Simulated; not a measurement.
# AlHO (singlet): one geometry, many settings at scale of all distances = 2.364

Aim: run AlHO (singlet) at one geometry under a spread of methods and options, and see what each costs and gives.

The runs use an electronic-structure code, Gaussian basis; the settings change from run to run.

27 further runs of the same task are left out: 18 for a known fault of the program, 5 that didn't finish, 4 set aside as unsound or not needed.

**1. What is computed**

The geometry derives from a PBE0/def2-TZVP stationary point (not a proven minimum). All distances are scaled together.

3 atoms, charge 0, spin multiplicity 1.

Atoms are counted from 1 here; the program's logs count them from 0.

No contacts short enough for the rule that draws bonds.

**2. CISD/6-31G**

Contents of in.yaml:

```yaml
crystal:
  periodic: [false, false, false]
  atoms:
    - {symbol: Al, position_ang: [0.000000, 0.000000, 3.387593]}
    - {symbol: O, position_ang: [0.000000, 0.000000, -0.570854]}
    - {symbol: H, position_ang: [0.000000, 0.000000, -2.816739]}
basis:
  gaussian: {orbitals: 6-31G, fitting: {mean_field: def2-universal-jkfit}}
hamiltonian: {pseudopotentials: {relativity: none}}
correlation: {active_space: {ras: {orbitals: [5, 0, 13], electrons: 10, max_holes: 2, max_particles: 2}, fixed_orbitals: true}}
output: {forces: true}
```

Started as:

```
$ dft run in.yaml --threads 1 --pin off --events-out ev --progress --plain --max-ram 2393MiB
```

Output:

```text
Functional definition: HF
  name "HF"
  cite "Fock, Z. Phys. 61, 126 (1930) doi:10.1007/BF01340294"
  parent pbe
  exchange = exact_x
  correlation = 0
223 factors; integrals over basis functions are off by at most 1.7e-1 eV
mean field evaluation 1: about -8608.7258 eV, gradient 6.4e1 eV
mean field evaluation 2: about -8468.8145 eV, gradient 1.1e2 eV
mean field evaluation 4: about -8611.5353 eV, gradient 5.7e1 eV
mean field evaluation 8: about -8624.1291 eV, gradient 8.9e-1 eV
mean field evaluation 16: about -8624.1429 eV, gradient 8.4e-2 eV
mean field evaluation 32: about -8615.3402 eV, gradient 6.6e0 eV
mean field -8624.14329037 eV, -316.9314202667 hartree, gradient 2.4e-6 eV, S^2 0.000000; 3 other end points of the search recorded, 0 dependent functions left out
reference -8624.14329037 eV, -316.9314202667 hartree; 11, 11 occupied and 13, 13 virtual orbitals, 223 factors
state -8629.28113959 eV, -317.1202327431 hartree
the calculation of the forces begins
Total energy: -8629.28113959 eV, -317.1202327431 hartree
Atom 0 at     0.000000     0.000000     3.387593 Å, force    -0.000000     0.000000    -1.125200 eV/Å
Atom 1 at     0.000000     0.000000    -0.570854 Å, force    -0.000000    -0.000000    -0.721147 eV/Å
Atom 2 at     0.000000     0.000000    -2.816739 Å, force     0.000000    -0.000000     1.846347 eV/Å
Dipole moment:     0.000000    -0.000000     3.101912 e Å
```

Run time: 0.69 s. Hardware: 1 thread of AMD EPYC 7R43, shared host.

From the report: 1,764 determinants.

**3. MRCISD+Q(relaxed)(6,6)/6-31G**

Contents of in.yaml:

```yaml
crystal:
  periodic: [false, false, false]
  atoms:
    - {symbol: Al, position_ang: [0.000000, 0.000000, 3.387593]}
    - {symbol: O, position_ang: [0.000000, 0.000000, -0.570854]}
    - {symbol: H, position_ang: [0.000000, 0.000000, -2.816739]}
basis:
  gaussian: {orbitals: 6-31G}
correlation: {method: fic_mrcisd_q_relaxed, electrons: outside_noble_gas, active_space: {window: {electrons: 6, orbitals: 6}}}
accuracy: high
```

Same command.

Output:

```text
Functional definition: HF
  name "HF"
  cite "Fock, Z. Phys. 61, 126 (1930) doi:10.1007/BF01340294"
  parent pbe
  exchange = exact_x
  correlation = 0
426 factors; integrals over basis functions are off by at most 4.1e-9 eV
mean field evaluation 1: about -8608.7239 eV, gradient 6.4e1 eV
mean field evaluation 2: about -8608.7240 eV, gradient 6.4e1 eV
mean field evaluation 4: about -8609.7217 eV, gradient 6.8e1 eV
mean field evaluation 8: about -8624.0799 eV, gradient 1.7e0 eV
mean field evaluation 16: about -8624.1427 eV, gradient 2.0e-8 eV
mean field evaluation 32: about -8618.3473 eV, gradient 1.1e1 eV
mean field -8624.14266218 eV, -316.9313971812 hartree, gradient 3.1e-8 eV, S^2 0.000000; 3 other end points of the search recorded, 0 dependent functions left out; unrestricted orbitals would lower it
[... 1 line left out ...]
state -8630.10153954 eV, -317.1503818853 hartree
contracted CI cycle   1: correlation -0.00000000 eV, -0.0000000000 hartree, residual 1.14e1 eV
contracted CI cycle   2: correlation -1.96936193 eV, -0.0723727161 hartree, residual 2.31e0 eV
contracted CI cycle   3: correlation -2.06515207 eV, -0.0758929389 hartree, residual 1.07e0 eV
contracted CI cycle   4: correlation -2.08239588 eV, -0.0765266370 hartree, residual 3.51e-1 eV
contracted CI cycle   5: correlation -2.08516877 eV, -0.0766285388 hartree, residual 1.74e-1 eV
contracted CI cycle   6: correlation -2.08617479 eV, -0.0766655093 hartree, residual 1.47e-1 eV
contracted CI cycle   7: correlation -2.08671648 eV, -0.0766854162 hartree, residual 8.13e-2 eV
contracted CI cycle   8: correlation -2.08685057 eV, -0.0766903439 hartree, residual 3.84e-2 eV
contracted CI cycle   9: correlation -2.08688881 eV, -0.0766917491 hartree, residual 2.69e-2 eV
contracted CI cycle  10: correlation -2.08691345 eV, -0.0766926548 hartree, residual 2.25e-2 eV
contracted CI cycle  11: correlation -2.08693021 eV, -0.0766932708 hartree, residual 1.54e-2 eV
contracted CI cycle  12: correlation -2.08693482 eV, -0.0766934402 hartree, residual 4.90e-3 eV
contracted CI cycle  13: correlation -2.08693528 eV, -0.0766934571 hartree, residual 2.09e-3 eV
contracted CI cycle  14: correlation -2.08693539 eV, -0.0766934610 hartree, residual 1.16e-3 eV
contracted CI cycle  15: correlation -2.08693542 eV, -0.0766934622 hartree, residual 5.89e-4 eV
contracted CI cycle  16: correlation -2.08693543 eV, -0.0766934625 hartree, residual 3.33e-4 eV
contracted CI cycle  17: correlation -2.08693543 eV, -0.0766934626 hartree, residual 2.15e-4 eV
contracted CI cycle  18: correlation -2.08693543 eV, -0.0766934626 hartree, residual 1.38e-4 eV
contracted CI cycle  19: correlation -2.08693543 eV, -0.0766934627 hartree, residual 1.00e-4 eV
contracted CI cycle  20: correlation -2.08693544 eV, -0.0766934627 hartree, residual 8.33e-5 eV
contracted CI cycle  21: correlation -2.08693544 eV, -0.0766934627 hartree, residual 6.69e-5 eV
contracted CI cycle  22: correlation -2.08693544 eV, -0.0766934627 hartree, residual 4.53e-5 eV
contracted CI cycle  23: correlation -2.08693544 eV, -0.0766934627 hartree, residual 2.90e-5 eV
contracted CI cycle  24: correlation -2.08693544 eV, -0.0766934627 hartree, residual 2.02e-5 eV
contracted CI cycle  25: correlation -2.08693544 eV, -0.0766934627 hartree, residual 1.17e-5 eV
contracted CI cycle  26: correlation -2.08693544 eV, -0.0766934627 hartree, residual 6.59e-6 eV
contracted CI cycle  27: correlation -2.08693544 eV, -0.0766934627 hartree, residual 4.37e-6 eV
contracted CI cycle  28: correlation -2.08693544 eV, -0.0766934627 hartree, residual 3.02e-6 eV
state -8630.10153954 eV, -317.1503818853 hartree; corrected -8632.31566424 eV, -317.2317494670 hartree
state -8627.28746241 eV, -317.0469664583 hartree
contracted CI cycle   1: correlation 0.00000000 eV, 0.0000000000 hartree, residual 1.32e1 eV
contracted CI cycle   2: correlation -2.14557346 eV, -0.0788483705 hartree, residual 2.69e0 eV
contracted CI cycle   3: correlation -2.35688734 eV, -0.0866140122 hartree, residual 2.01e0 eV
[... 167 lines left out ...]
contracted CI cycle 171: correlation -2.54485873 eV, -0.0935218335 hartree, residual 5.68e-7 eV
contracted CI cycle 172: correlation -2.54485873 eV, -0.0935218335 hartree, residual 4.64e-7 eV
contracted CI cycle 173: correlation -2.54485873 eV, -0.0935218335 hartree, residual 1.51e-7 eV
contracted CI cycle 174: correlation -2.54485873 eV, -0.0935218335 hartree, residual 1.06e-7 eV
contracted CI cycle 175: correlation -2.54485873 eV, -0.0935218335 hartree, residual 8.05e-8 eV
contracted CI cycle 176: correlation -2.54485873 eV, -0.0935218335 hartree, residual 6.24e-8 eV
contracted CI cycle 177: correlation -2.54485873 eV, -0.0935218335 hartree, residual 4.86e-8 eV
contracted CI cycle 178: correlation -2.54485873 eV, -0.0935218335 hartree, residual 4.84e-8 eV
contracted CI cycle 179: correlation -2.54485873 eV, -0.0935218335 hartree, residual 7.08e-8 eV
contracted CI cycle 180: correlation -2.54485873 eV, -0.0935218335 hartree, residual 1.96e-7 eV
contracted CI cycle 181: correlation -2.54485873 eV, -0.0935218335 hartree, residual 2.14e-7 eV
contracted CI cycle 182: correlation -2.54485873 eV, -0.0935218335 hartree, residual 6.59e-8 eV
contracted CI cycle 183: correlation -2.54485873 eV, -0.0935218335 hartree, residual 3.29e-8 eV
contracted CI cycle 184: correlation -2.54485873 eV, -0.0935218335 hartree, residual 1.85e-8 eV
contracted CI cycle 185: correlation -2.54485873 eV, -0.0935218335 hartree, residual 1.24e-8 eV
state -8627.28746241 eV, -317.0469664583 hartree; corrected -8630.95893280 eV, -317.1818905065 hartree
state -8630.10153954 eV, -317.1503818853 hartree; corrected -8632.31566424 eV, -317.2317494670 hartree
state -8630.08683996 eV, -317.1498416856 hartree
contracted CI cycle   1: correlation -0.00000000 eV, -0.0000000000 hartree, residual 1.25e1 eV
contracted CI cycle   2: correlation -1.96032733 eV, -0.0720407006 hartree, residual 2.17e0 eV
contracted CI cycle   3: correlation -2.06029040 eV, -0.0757142758 hartree, residual 1.27e0 eV
contracted CI cycle   4: correlation -2.09643592 eV, -0.0770425991 hartree, residual 5.06e-1 eV
contracted CI cycle   5: correlation -2.10244299 eV, -0.0772633548 hartree, residual 2.42e-1 eV
contracted CI cycle   6: correlation -2.10421665 eV, -0.0773285355 hartree, residual 1.38e-1 eV
contracted CI cycle   7: correlation -2.10478713 eV, -0.0773495003 hartree, residual 8.32e-2 eV
contracted CI cycle   8: correlation -2.10499971 eV, -0.0773573127 hartree, residual 5.79e-2 eV
contracted CI cycle   9: correlation -2.10512773 eV, -0.0773620172 hartree, residual 3.67e-2 eV
contracted CI cycle  10: correlation -2.10517479 eV, -0.0773637465 hartree, residual 2.85e-2 eV
contracted CI cycle  11: correlation -2.10521351 eV, -0.0773651695 hartree, residual 2.55e-2 eV
contracted CI cycle  12: correlation -2.10522977 eV, -0.0773657670 hartree, residual 1.75e-2 eV
contracted CI cycle  13: correlation -2.10523661 eV, -0.0773660186 hartree, residual 8.86e-3 eV
contracted CI cycle  14: correlation -2.10523815 eV, -0.0773660752 hartree, residual 3.29e-3 eV
contracted CI cycle  15: correlation -2.10523840 eV, -0.0773660843 hartree, residual 1.39e-3 eV
contracted CI cycle  16: correlation -2.10523846 eV, -0.0773660866 hartree, residual 8.47e-4 eV
contracted CI cycle  17: correlation -2.10523849 eV, -0.0773660874 hartree, residual 6.31e-4 eV
contracted CI cycle  18: correlation -2.10523850 eV, -0.0773660878 hartree, residual 2.87e-4 eV
contracted CI cycle  19: correlation -2.10523850 eV, -0.0773660879 hartree, residual 1.40e-4 eV
contracted CI cycle  20: correlation -2.10523850 eV, -0.0773660879 hartree, residual 8.80e-5 eV
contracted CI cycle  21: correlation -2.10523850 eV, -0.0773660879 hartree, residual 5.39e-5 eV
contracted CI cycle  22: correlation -2.10523850 eV, -0.0773660879 hartree, residual 3.40e-5 eV
contracted CI cycle  23: correlation -2.10523850 eV, -0.0773660879 hartree, residual 2.26e-5 eV
contracted CI cycle  24: correlation -2.10523850 eV, -0.0773660879 hartree, residual 1.42e-5 eV
contracted CI cycle  25: correlation -2.10523850 eV, -0.0773660879 hartree, residual 8.91e-6 eV
contracted CI cycle  26: correlation -2.10523850 eV, -0.0773660879 hartree, residual 5.31e-6 eV
state -8630.08683996 eV, -317.1498416856 hartree; corrected -8632.28802060 eV, -317.2307335821 hartree
state -8630.10153954 eV, -317.1503818853 hartree; corrected -8632.31566424 eV, -317.2317494670 hartree
1 active orbitals were swapped for others, from the solution at -8627.28716287 eV, -317.0469554500 hartree to that at -8630.08683300 eV, -317.1498414300 hartree; typed "places" are swapped only where nearly empty or full, and so, without "given_window_search", are "orbital_numbers", "shells" and a window whose orbitals a file names under [Active]
the orbitals are reached from a further start. From the first start the search ends at -8630.08683300 eV, -317.1498414300 hartree
Total energy: -8632.31566424 eV, -317.2317494670 hartree
```

Run time: 11 s. Hardware: 1 thread of AMD EPYC 7R43, shared host.

From the report: 400 determinants; active occupations 1.99, 1.39, 1.00, 1.00, 0.61, 0.01.

(Part 1 of 2 ends here.)
